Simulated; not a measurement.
Relaxed-ion elastic tensor of InAs (zinc blende, space group No. 216) in GPa (Voigt order), plane-wave PAW PBEsol; density 5.59 g/cm³, 28.20 Å³ per atom.

|  | 1 | 2 | 3 | 4 | 5 | 6 |
|---|---|---|---|---|---|---|
| 1 | 78.7 | 44.1 | 44.1 | 0.0 | 0.0 | 0.0 |
| 2 | 44.1 | 78.7 | 44.1 | 0.0 | 0.0 | 0.0 |
| 3 | 44.1 | 44.1 | 78.7 | 0.0 | 0.0 | 0.0 |
| 4 | 0.0 | 0.0 | 0.0 | 35.6 | 0.0 | 0.0 |
| 5 | 0.0 | 0.0 | 0.0 | 0.0 | 35.6 | 0.0 |
| 6 | 0.0 | 0.0 | 0.0 | 0.0 | 0.0 | 35.6 |

Problem. Is the crystal mechanically stable?

Solution. Yes: the smallest eigenvalue of C is 34.5 GPa.

Problem. Work out the Voigt, Reuss and Hill averages.

Solution. K_V = 55.6, K_R = 55.6, K_H = 55.6; G_V = 28.3, G_R = 25.0, G_H = 26.6 GPa.

Problem. Give Young's modulus, Poisson's ratio, Pugh's ratio and the universal anisotropy index.

Solution. E = 9KG/(3K + G) = 68.9 GPa; ν = 0.29; K/G = 2.09 (ductile by the Pugh limit of 1.75); A_U = 5G_V/G_R + K_V/K_R − 6 = 0.66.

Problem. Estimate the sound speeds and the Debye temperature.

Solution. v_l = √((K + 4G/3)/ρ) = 4040 m/s, v_t = √(G/ρ) = 2180 m/s, mean 2440 m/s; Θ = (h/k)(3n/4πV)^(1/3) v_m = 238 K.

Problem. Give the Zener ratio and Young's modulus along [100], [110] and [111].

Solution. A = 2C44/(C11 − C12) = 2.06; 1/E = S11 − 2(S11 − S12 − S44/2)Γ with Γ = 0, 1/4, 1/3 gives 46.9, 72.2, 88.0 GPa.

Space group F-43m (zinc blende). The cell was relaxed with PBEsol under the symmetry of its start; phonons on a q-mesh show no instability. The measured gap is 0.44 eV (E0, Γ; static lattice; as given in arXiv:2302.06325), which this level misses. As this level gives no gap, shear constants depend on the k-mesh and smearing (Fermi–Dirac, 0.1 eV here).

Potentials: the earlier of the program's two PAW sets. The files were generated under PBE; for other functionals the program regenerates the frozen cores, and for LDA and PBEsol the local potential too.
